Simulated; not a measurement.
# BH₂− (triplet): wave-function methods side by side at a displaced geometry (v2), 6-31++G**

Aim: climb from Hartree-Fock through coupled cluster and multireference methods for BH₂− (triplet) at one geometry and basis, and see what each rung misses.

Computed with an electronic-structure code, Gaussian basis. Level: 6-31++G**, core rule «outside noble gas», up to 1 orbitals frozen.

To be run: UHF; CCSD(T) on ROHF; CCSD(T) on UHF; BCCD(T) on ROHF; CISD; CCSDT(Q) on ROHF; CCSDT(Q) on UHF; CASSCF and MRCISD+Q, 6 electrons in 6 orbitals; CASSCF and NEVPT2, 6 electrons in 6 orbitals; Full CI.

27 further runs of the same task are left out: 2 for a known fault of the program, 9 that didn't finish, 16 set aside as unsound or not needed.

## 1. The geometry

The geometry is a PBE0/def2-TZVPD stationary point (not a proven minimum) with its atoms shifted at random (size 0.100 Å).

3 atoms, charge -1, spin multiplicity 3.

Atoms are counted from 1 here; the program's logs count them from 0.

Bond lengths: B1–H2 1.214 Å, B1–H3 1.205 Å. Angles: H2–B1–H3 128.2°.

In the tables R marks a restricted open-shell determinant and U an unrestricted one; 'valence' is the active space of 6 electrons in 6 orbitals; energies count from the table's Hartree-Fock row.

## 2. UHF

File in.yaml:

```yaml
crystal:
  periodic: [false, false, false]
  atoms:
    - {symbol: B, position_ang: [0.019891, -0.080662, -0.001179]}
    - {symbol: H, position_ang: [-0.144983, 0.448796, -1.080659]}
    - {symbol: H, position_ang: [-0.068363, 0.416372, 1.093307]}
basis:
  gaussian: {orbitals: "6-31++G**"}
total_charge: -1
magnetization: {spin_polarized: true, initial_magnetization: 2}
hamiltonian: {xc: hf}
output: {orbitals: {seedname: orbitals}}
```

Command:

```
$ dft run in.yaml --threads 1 --pin off --events-out ev --progress --plain --max-ram 2393MiB
```

The program printed:

```text
Functional definition: HF
  name "HF"
  cite "Fock, Z. Phys. 61, 126 (1930) doi:10.1007/BF01340294"
  parent pbe
  exchange = exact_x
  correlation = 0
349 factors; their error is unknown
mean field evaluation 1: about -698.8517 eV, gradient 9.8e0 eV
mean field evaluation 2: about -700.1014 eV, gradient 4.1e0 eV
mean field evaluation 4: about -700.3417 eV, gradient 5.3e-1 eV
mean field evaluation 8: about -700.3580 eV, gradient 1.3e-1 eV
mean field evaluation 16: about -685.2225 eV, gradient 9.4e0 eV
mean field -700.35831138 eV, -25.7376932233 hartree, gradient 1.7e-5 eV, S^2 2.008967; 0 other end points of the search recorded, 0 dependent functions left out
reference -700.35831138 eV, -25.7376932233 hartree; 5, 3 occupied and 26, 28 virtual orbitals, 349 factors
Total energy: -700.35831138 eV, -25.7376932233 hartree
```

Run time: 0.09 s. Hardware: 1 thread of Intel Xeon at 2.60GHz, shared host.

From the report: ⟨S²⟩ of the determinant 2.009 (pure triplet: 2.00).

## 3. CCSD(T) on ROHF

in.yaml: that of step 2 with these lines changed.

```diff
@@ -9,4 +9,4 @@
 total_charge: -1
-magnetization: {spin_polarized: true, initial_magnetization: 2}
-hamiltonian: {xc: hf}
-output: {orbitals: {seedname: orbitals}}
+magnetization: {spin_polarized: false, initial_magnetization: 2}
+correlation: {method: ccsd_t, electrons: outside_noble_gas}
+output: {forces: true}
```

The command is unchanged.

The program printed:

```text
Functional definition: HF
  name "HF"
  cite "Fock, Z. Phys. 61, 126 (1930) doi:10.1007/BF01340294"
  parent pbe
  exchange = exact_x
  correlation = 0
281 factors; integrals over basis functions are off by at most 1.2e-3 eV
mean field evaluation 1: about -697.8279 eV, gradient 1.6e1 eV
mean field evaluation 2: about -697.8393 eV, gradient 1.6e1 eV
mean field evaluation 4: about -700.2373 eV, gradient 1.9e0 eV
mean field evaluation 8: about -700.2990 eV, gradient 5.2e-3 eV
mean field evaluation 16: about -700.2481 eV, gradient 1.9e0 eV
mean field evaluation 32: about -698.6706 eV, gradient 8.4e-3 eV
mean field evaluation 64: about -698.6499 eV, gradient 3.9e-1 eV
mean field -700.29904971 eV, -25.7355153973 hartree, gradient 3.6e-6 eV, S^2 2.000000; 2 other end points of the search recorded, 0 dependent functions left out
determinant -700.29904971 eV, -25.7355153973 hartree, with singles and doubles -703.04245576 eV, -25.8363337097 hartree
determinant -698.67062761 eV, -25.6756719888 hartree, with singles and doubles -701.18257775 eV, -25.7679844536 hartree
determinant -698.44871984 eV, -25.6675170287 hartree, with singles and doubles -700.86906342 eV, -25.7564630147 hartree
1 core orbitals not correlated: weight in the atoms' cores, before any rotation towards them, 1.000 or more for the frozen orbitals, at most 0.000 for the correlated occupied ones
reference -700.29904971 eV, -25.7355153973 hartree; 4, 2 occupied and 26, 28 virtual orbitals, 281 factors
second order -2.21942513 eV of doubles, -0.03142565 eV of singles
cycle   1  -2.74348680 eV  change   -8.1e-5 eV  update   3.2e-4
cycle   2  -2.74354783 eV  change   -6.1e-5 eV  update   1.8e-4
cycle   3  -2.74354272 eV  change    5.1e-6 eV  update   7.9e-5
cycle   4  -2.74350924 eV  change    3.3e-5 eV  update   2.7e-5
cycle   5  -2.74352386 eV  change   -1.5e-5 eV  update   7.8e-6
cycle   6  -2.74353062 eV  change   -6.8e-6 eV  update   1.8e-6
cycle   7  -2.74353140 eV  change   -7.8e-7 eV  update   7.2e-7
perturbative correction -0.06208362 eV, -0.0022815310 hartree
the calculation of the forces begins
Total energy: -703.10466473 eV, -25.8386198474 hartree
Atom 0 at     0.019891    -0.080662    -0.001179 Å, force    -0.046180     0.166648    -0.158690 eV/Å
Atom 1 at    -0.144983     0.448796    -1.080659 Å, force     0.036946    -0.123250     0.205843 eV/Å
Atom 2 at    -0.068363     0.416372     1.093307 Å, force     0.009233    -0.043397    -0.047154 eV/Å
Dipole moment:    -0.069582     0.282754     0.008683 e Å
```

Wall time 1.1 s (1 thread of Intel Xeon at 2.60GHz, shared host).

From the report: correlation -2.8056 eV; T1 0.023; largest double amplitude 0.06.

## 4. CCSD(T) on UHF

in.yaml: that of step 3 with these lines changed.

```diff
@@ -9,3 +9,3 @@
 total_charge: -1
-magnetization: {spin_polarized: false, initial_magnetization: 2}
+magnetization: {spin_polarized: true, initial_magnetization: 2}
 correlation: {method: ccsd_t, electrons: outside_noble_gas}
```

Launched as before.

The program printed:

```text
Functional definition: HF
  name "HF"
  cite "Fock, Z. Phys. 61, 126 (1930) doi:10.1007/BF01340294"
  parent pbe
  exchange = exact_x
  correlation = 0
281 factors; integrals over basis functions are off by at most 1.2e-3 eV
mean field evaluation 1: about -698.8657 eV, gradient 9.8e0 eV
mean field evaluation 2: about -698.8650 eV, gradient 9.8e0 eV
mean field evaluation 4: about -700.2976 eV, gradient 1.6e0 eV
mean field evaluation 8: about -700.3584 eV, gradient 1.1e-3 eV
mean field evaluation 16: about -700.3578 eV, gradient 1.8e-1 eV
mean field evaluation 32: about -698.7023 eV, gradient 1.4e-2 eV
mean field evaluation 64: about -698.4759 eV, gradient 1.7e-3 eV
mean field -700.35835042 eV, -25.7376946580 hartree, gradient 6.4e-6 eV, S^2 2.008967; 2 other end points of the search recorded, 0 dependent functions left out
determinant -700.35835042 eV, -25.7376946580 hartree, with singles and doubles -703.04319411 eV, -25.8363608438 hartree
determinant -698.70251417 eV, -25.6768437981 hartree, with singles and doubles -701.18301952 eV, -25.7680006884 hartree
determinant -698.47593526 eV, -25.6685171770 hartree, with singles and doubles -700.86946511 eV, -25.7564777763 hartree
1 core orbitals not correlated: weight in the atoms' cores, before any rotation towards them, 1.000 or more for the frozen orbitals, at most 0.000 for the correlated occupied ones
reference -700.35835042 eV, -25.7376946580 hartree; 4, 2 occupied and 26, 28 virtual orbitals, 281 factors
second order -2.20192392 eV of doubles, -0.00000000 eV of singles
cycle   1  -2.68488294 eV  change   -3.9e-5 eV  update   3.2e-4
cycle   2  -2.68492052 eV  change   -3.8e-5 eV  update   2.0e-4
cycle   3  -2.68491219 eV  change    8.3e-6 eV  update   8.3e-5
cycle   4  -2.68488747 eV  change    2.5e-5 eV  update   2.7e-5
cycle   5  -2.68490048 eV  change   -1.3e-5 eV  update   7.4e-6
cycle   6  -2.68490714 eV  change   -6.7e-6 eV  update   2.1e-6
cycle   7  -2.68490842 eV  change   -1.3e-6 eV  update   9.1e-7
cycle   8  -2.68490769 eV  change    7.3e-7 eV  update   4.2e-7
perturbative correction -0.06171026 eV, -0.0022678102 hartree
the calculation of the forces begins
Total energy: -703.10496837 eV, -25.8386310059 hartree
Atom 0 at     0.019891    -0.080662    -0.001179 Å, force    -0.046336     0.167282    -0.158681 eV/Å
Atom 1 at    -0.144983     0.448796    -1.080659 Å, force     0.037031    -0.123571     0.206026 eV/Å
Atom 2 at    -0.068363     0.416372     1.093307 Å, force     0.009305    -0.043711    -0.047345 eV/Å
Dipole moment:    -0.069583     0.282756     0.008683 e Å
```

It took 1.1 s on 1 thread of Intel Xeon at 2.60GHz, shared host.

From the report: ⟨S²⟩ of the determinant 2.009 (pure triplet: 2.00); correlation -2.7466 eV; T1 0.015; largest double amplitude 0.06.

## 5. BCCD(T) on ROHF

in.yaml: that of step 4 with these lines changed.

```diff
@@ -9,4 +9,3 @@
 total_charge: -1
-magnetization: {spin_polarized: true, initial_magnetization: 2}
-correlation: {method: ccsd_t, electrons: outside_noble_gas}
-output: {forces: true}
+magnetization: {spin_polarized: false, initial_magnetization: 2}
+correlation: {method: bccd_t, electrons: outside_noble_gas}
```

The command is unchanged.

The program printed:

```text
Functional definition: HF
  name "HF"
  cite "Fock, Z. Phys. 61, 126 (1930) doi:10.1007/BF01340294"
  parent pbe
  exchange = exact_x
  correlation = 0
281 factors; integrals over basis functions are off by at most 1.2e-3 eV
mean field evaluation 1: about -697.8279 eV, gradient 1.6e1 eV
mean field evaluation 2: about -697.8393 eV, gradient 1.6e1 eV
mean field evaluation 4: about -700.2373 eV, gradient 1.9e0 eV
mean field evaluation 8: about -700.2990 eV, gradient 5.2e-3 eV
mean field evaluation 16: about -700.2481 eV, gradient 1.9e0 eV
mean field evaluation 32: about -698.6706 eV, gradient 8.4e-3 eV
mean field evaluation 64: about -698.6499 eV, gradient 3.9e-1 eV
mean field -700.29904971 eV, -25.7355153973 hartree, gradient 3.6e-6 eV, S^2 2.000000; 2 other end points of the search recorded, 0 dependent functions left out
determinant -700.29904971 eV, -25.7355153973 hartree, with singles and doubles -703.04245576 eV, -25.8363337097 hartree
determinant -698.67062761 eV, -25.6756719888 hartree, with singles and doubles -701.18257775 eV, -25.7679844536 hartree
determinant -698.44871984 eV, -25.6675170287 hartree, with singles and doubles -700.86906342 eV, -25.7564630147 hartree
1 core orbitals not correlated: weight in the atoms' cores, before any rotation towards them, 1.000 or more for the frozen orbitals, at most 0.000 for the correlated occupied ones
reference -700.29904971 eV, -25.7355153973 hartree; 4, 2 occupied and 26, 28 virtual orbitals, 281 factors
second order -2.21942513 eV of doubles, -0.03142565 eV of singles
cycle   1  -2.74211643 eV  change    1.3e-3 eV  update   4.1e-3
cycle   2  -2.74021162 eV  change    1.9e-3 eV  update   1.8e-3
cycle   3  -2.73976057 eV  change    4.5e-4 eV  update   1.1e-3
cycle   4  -2.73984185 eV  change   -8.1e-5 eV  update   3.9e-4
cycle   5  -2.73983175 eV  change    1.0e-5 eV  update   1.2e-4
cycle   6  -2.73984624 eV  change   -1.4e-5 eV  update   3.5e-5
cycle   7  -2.73985653 eV  change   -1.0e-5 eV  update   1.0e-5
cycle   8  -2.73985903 eV  change   -2.5e-6 eV  update   3.9e-6
perturbative correction -0.06571287 eV, -0.0024149036 hartree
Total energy: -703.10462162 eV, -25.8386182632 hartree
```

It took 0.81 s on 1 thread of Intel Xeon at 2.60GHz, shared host.

From the report: correlation -2.8056 eV; largest double amplitude 0.06.

## 6. CISD

in.yaml: that of step 5 with these lines changed.

```diff
@@ -10,2 +10,2 @@
 magnetization: {spin_polarized: false, initial_magnetization: 2}
-correlation: {method: bccd_t, electrons: outside_noble_gas}
+correlation: {active_space: {ras: {orbitals: [2, 2, 26], electrons: 6, max_holes: 2, max_particles: 2}, fixed_orbitals: true}}
```

Launched as before.

The program printed:

```text
Functional definition: HF
  name "HF"
  cite "Fock, Z. Phys. 61, 126 (1930) doi:10.1007/BF01340294"
  parent pbe
  exchange = exact_x
  correlation = 0
281 factors; integrals over basis functions are off by at most 1.2e-3 eV
mean field evaluation 1: about -697.8279 eV, gradient 1.6e1 eV
mean field evaluation 2: about -697.8393 eV, gradient 1.6e1 eV
mean field evaluation 4: about -700.2373 eV, gradient 1.9e0 eV
mean field evaluation 8: about -700.2990 eV, gradient 5.2e-3 eV
mean field -700.29904971 eV, -25.7355153973 hartree, gradient 3.6e-6 eV, S^2 2.000000; 0 other end points of the search recorded, 0 dependent functions left out
reference -700.29904971 eV, -25.7355153973 hartree; 5, 3 occupied and 26, 28 virtual orbitals, 281 factors
state -702.97050973 eV, -25.8336897421 hartree
Total energy: -702.97050973 eV, -25.8336897421 hartree
```

It took 0.48 s on 1 thread of Intel Xeon at 2.60GHz, shared host.

From the report: 14,070 determinants.

## 7. CCSDT(Q) on ROHF

in.yaml: that of step 6 with these lines changed.

```diff
@@ -10,2 +10,2 @@
 magnetization: {spin_polarized: false, initial_magnetization: 2}
-correlation: {active_space: {ras: {orbitals: [2, 2, 26], electrons: 6, max_holes: 2, max_particles: 2}, fixed_orbitals: true}}
+correlation: {method: ccsdt_q, electrons: outside_noble_gas}
```

The command is unchanged.

The program printed:

```text
Functional definition: HF
  name "HF"
  cite "Fock, Z. Phys. 61, 126 (1930) doi:10.1007/BF01340294"
  parent pbe
  exchange = exact_x
  correlation = 0
495 factors; integrals over basis functions are off by at most 1.9e-7 eV
mean field evaluation 1: about -697.8279 eV, gradient 1.6e1 eV
mean field evaluation 2: about -697.8393 eV, gradient 1.6e1 eV
mean field evaluation 4: about -700.2373 eV, gradient 1.9e0 eV
mean field evaluation 8: about -700.2991 eV, gradient 5.2e-3 eV
mean field evaluation 16: about -700.2481 eV, gradient 1.9e0 eV
mean field evaluation 32: about -698.6706 eV, gradient 8.4e-3 eV
mean field evaluation 64: about -698.6499 eV, gradient 3.9e-1 eV
mean field -700.29905642 eV, -25.7355156438 hartree, gradient 3.6e-6 eV, S^2 2.000000; 2 other end points of the search recorded, 0 dependent functions left out
determinant -700.29905642 eV, -25.7355156438 hartree, with singles and doubles -703.04245713 eV, -25.8363337602 hartree
determinant -698.67063444 eV, -25.6756722397 hartree, with singles and doubles -701.18257995 eV, -25.7679845345 hartree
determinant -698.44874040 eV, -25.6675177843 hartree, with singles and doubles -700.86905653 eV, -25.7564627614 hartree
1 core orbitals not correlated: weight in the atoms' cores, before any rotation towards them, 1.000 or more for the frozen orbitals, at most 0.000 for the correlated occupied ones
reference -700.29905642 eV, -25.7355156438 hartree; 4, 2 occupied and 26, 28 virtual orbitals, 495 factors
second order -2.21944349 eV of doubles, -0.03142510 eV of singles
cycle   1  -2.60387686 eV  change   -3.5e-1 eV  update   5.3e-2
cycle   2  -2.79331439 eV  change   -1.9e-1 eV  update   2.4e-2
cycle   3  -2.82125865 eV  change   -2.8e-2 eV  update   1.0e-2
cycle   4  -2.82157819 eV  change   -3.2e-4 eV  update   4.9e-3
cycle   5  -2.82014126 eV  change    1.4e-3 eV  update   1.8e-3
cycle   6  -2.81988294 eV  change    2.6e-4 eV  update   8.3e-4
cycle   7  -2.82015960 eV  change   -2.8e-4 eV  update   2.7e-4
cycle   8  -2.82022120 eV  change   -6.2e-5 eV  update   1.1e-4
cycle   9  -2.82018666 eV  change    3.5e-5 eV  update   3.8e-5
cycle  10  -2.82016539 eV  change    2.1e-5 eV  update   1.5e-5
cycle  11  -2.82017011 eV  change   -4.7e-6 eV  update   6.2e-6
cycle  12  -2.82017203 eV  change   -1.9e-6 eV  update   3.2e-6
cycle  13  -2.82017383 eV  change   -1.8e-6 eV  update   1.4e-6
cycle  14  -2.82017341 eV  change    4.2e-7 eV  update   6.3e-7
perturbative correction -0.00165267 eV, -0.0000607343 hartree
Total energy: -703.12088250 eV, -25.8392158395 hartree
```

Wall time 4.3 s (1 thread of Intel Xeon at 2.60GHz, shared host).

From the report: correlation -2.8218 eV; T1 0.024; largest double amplitude 0.07.

## 8. CCSDT(Q) on UHF

in.yaml: that of step 7 with these lines changed.

```diff
@@ -9,3 +9,3 @@
 total_charge: -1
-magnetization: {spin_polarized: false, initial_magnetization: 2}
+magnetization: {spin_polarized: true, initial_magnetization: 2}
 correlation: {method: ccsdt_q, electrons: outside_noble_gas}
```

Same command.

The program printed:

```text
Functional definition: HF
  name "HF"
  cite "Fock, Z. Phys. 61, 126 (1930) doi:10.1007/BF01340294"
  parent pbe
  exchange = exact_x
  correlation = 0
495 factors; integrals over basis functions are off by at most 1.9e-7 eV
mean field evaluation 1: about -698.8657 eV, gradient 9.8e0 eV
mean field evaluation 2: about -698.8650 eV, gradient 9.8e0 eV
mean field evaluation 4: about -700.2976 eV, gradient 1.6e0 eV
mean field evaluation 8: about -700.3584 eV, gradient 1.1e-3 eV
mean field evaluation 16: about -700.3578 eV, gradient 1.8e-1 eV
mean field evaluation 32: about -698.7023 eV, gradient 1.4e-2 eV
mean field evaluation 64: about -698.4760 eV, gradient 1.7e-3 eV
mean field -700.35835591 eV, -25.7376948598 hartree, gradient 6.4e-6 eV, S^2 2.008967; 2 other end points of the search recorded, 0 dependent functions left out
determinant -700.35835591 eV, -25.7376948598 hartree, with singles and doubles -703.04319541 eV, -25.8363608916 hartree
determinant -698.70252090 eV, -25.6768440453 hartree, with singles and doubles -701.18302214 eV, -25.7680007846 hartree
determinant -698.47595562 eV, -25.6685179249 hartree, with singles and doubles -700.86947753 eV, -25.7564782327 hartree
1 core orbitals not correlated: weight in the atoms' cores, before any rotation towards them, 1.000 or more for the frozen orbitals, at most 0.000 for the correlated occupied ones
reference -700.35835591 eV, -25.7376948598 hartree; 4, 2 occupied and 26, 28 virtual orbitals, 495 factors
second order -2.20194164 eV of doubles, -0.00000000 eV of singles
cycle   1  -2.54810400 eV  change   -3.5e-1 eV  update   5.0e-2
cycle   2  -2.73144658 eV  change   -1.8e-1 eV  update   2.3e-2
cycle   3  -2.76038050 eV  change   -2.9e-2 eV  update   9.6e-3
cycle   4  -2.76217299 eV  change   -1.8e-3 eV  update   4.5e-3
cycle   5  -2.76126345 eV  change    9.1e-4 eV  update   1.6e-3
cycle   6  -2.76102603 eV  change    2.4e-4 eV  update   7.8e-4
cycle   7  -2.76127107 eV  change   -2.5e-4 eV  update   2.9e-4
cycle   8  -2.76132630 eV  change   -5.5e-5 eV  update   1.2e-4
cycle   9  -2.76127065 eV  change    5.6e-5 eV  update   4.7e-5
cycle  10  -2.76124748 eV  change    2.3e-5 eV  update   1.8e-5
cycle  11  -2.76125270 eV  change   -5.2e-6 eV  update   7.4e-6
cycle  12  -2.76125580 eV  change   -3.1e-6 eV  update   3.8e-6
cycle  13  -2.76125844 eV  change   -2.6e-6 eV  update   1.7e-6
cycle  14  -2.76125820 eV  change    2.5e-7 eV  update   8.1e-7
cycle  15  -2.76125803 eV  change    1.7e-7 eV  update   3.8e-7
perturbative correction -0.00176069 eV, -0.0000647043 hartree
Total energy: -703.12137463 eV, -25.8392339249 hartree
```

It took 3.9 s on 1 thread of Intel Xeon at 2.60GHz, shared host.

From the report: ⟨S²⟩ of the determinant 2.009 (pure triplet: 2.00); correlation -2.7630 eV; T1 0.016; largest double amplitude 0.07.

## 9. CASSCF and MRCISD+Q, 6 electrons in 6 orbitals

in.yaml: that of step 8 with these lines changed.

```diff
@@ -9,3 +9,3 @@
 total_charge: -1
-magnetization: {spin_polarized: true, initial_magnetization: 2}
-correlation: {method: ccsdt_q, electrons: outside_noble_gas}
+magnetization: {spin_polarized: false, initial_magnetization: 2}
+correlation: {method: fic_mrcisd_q, electrons: outside_noble_gas, active_space: {window: {electrons: 6, orbitals: 6}, shells: [{species: B, l: s, shell: 2}, {species: B, l: p, shell: 2}, {species: H, l: s, shell: 1}]}}
```

The command is unchanged.

The program printed:

```text
Functional definition: HF
  name "HF"
  cite "Fock, Z. Phys. 61, 126 (1930) doi:10.1007/BF01340294"
  parent pbe
  exchange = exact_x
  correlation = 0
495 factors; integrals over basis functions are off by at most 1.9e-7 eV
mean field evaluation 1: about -697.8279 eV, gradient 1.6e1 eV
mean field evaluation 2: about -697.8393 eV, gradient 1.6e1 eV
mean field evaluation 4: about -700.2373 eV, gradient 1.9e0 eV
mean field evaluation 8: about -700.2991 eV, gradient 5.2e-3 eV
mean field -700.29905642 eV, -25.7355156438 hartree, gradient 3.6e-6 eV, S^2 2.000000; 0 other end points of the search recorded, 0 dependent functions left out
reference -700.29905642 eV, -25.7355156438 hartree; 5, 3 occupied and 26, 28 virtual orbitals, 495 factors
state -701.09079427 eV, -25.7646114732 hartree
contracted CI cycle   1: correlation 0.00000000 eV, 0.0000000000 hartree, residual 1.15e1 eV
contracted CI cycle   2: correlation -1.80869640 eV, -0.0664683667 hartree, residual 2.57e0 eV
contracted CI cycle   3: correlation -1.91900643 eV, -0.0705221854 hartree, residual 6.84e-1 eV
contracted CI cycle   4: correlation -1.93041385 eV, -0.0709414006 hartree, residual 2.62e-1 eV
contracted CI cycle   5: correlation -1.93188157 eV, -0.0709953380 hartree, residual 9.88e-2 eV
contracted CI cycle   6: correlation -1.93207131 eV, -0.0710023110 hartree, residual 3.27e-2 eV
contracted CI cycle   7: correlation -1.93209329 eV, -0.0710031190 hartree, residual 1.24e-2 eV
contracted CI cycle   8: correlation -1.93209647 eV, -0.0710032357 hartree, residual 4.56e-3 eV
contracted CI cycle   9: correlation -1.93209682 eV, -0.0710032487 hartree, residual 1.50e-3 eV
contracted CI cycle  10: correlation -1.93209686 eV, -0.0710032501 hartree, residual 5.45e-4 eV
state -701.09079427 eV, -25.7646114732 hartree; corrected -703.10648955 eV, -25.8386869084 hartree
Total energy: -703.10648955 eV, -25.8386869084 hartree
Checks for a lower state left out: starts, orbital_swaps
```

Wall time 0.72 s (1 thread of Intel Xeon at 2.60GHz, shared host).

From the report: 200 determinants; active occupations 1.98, 1.98, 1.00, 1.00, 0.02, 0.02.

(Part 1 of 2 ends here.)
